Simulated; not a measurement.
Rock-salt ScN was calculated with PBE0 (plane waves, PAW).

Numerical settings: plane-wave cutoff 460 eV, 10×10×10 k mesh, Fermi–Dirac smearing 0.01 eV, scalar-relativistic PAW data made under PBE.

A third-order Birch–Murnaghan fit to the energies gives V0 = 11.304 Å³/atom, B0 = 217 GPa, B′ = 4.1.

```
V (Å³/atom)  P (GPa)
-----------  -------
10.741         12.33
11.024          5.75
11.188          2.30
11.589           [?]
11.872           [?]
```

Estimate the withheld pressures from this fit; the answers are the runs' own values.


- 11.589, P (GPa): -5.14
- 11.872, P (GPa): -9.64

The formula P = (3/2) B0 (x^(7/3) − x^(5/3)) [1 + (3/4)(B′ − 4)(x^(2/3) − 1)] with x = V0/V meets the computed pressures within 0.03 GPa when these rounded values are put in.

Measured, for comparison: equilibrium volume per atom 11.40 Å³/atom (room temperature, no zero-point or thermal correction; as tabulated in Ekuma et al. (2012), arXiv:1206.4277). Computed less measured: equilibrium volume per atom -0.9 %. A static lattice is as a rule a little smaller and stiffer than an uncorrected measurement, which can account for part of this in the equilibrium volume per atom.

The computed numbers hold no vibrational or temperature effects.

It cost around 16 core-minutes (rough) of CPU time.

The program is a first-principles code.
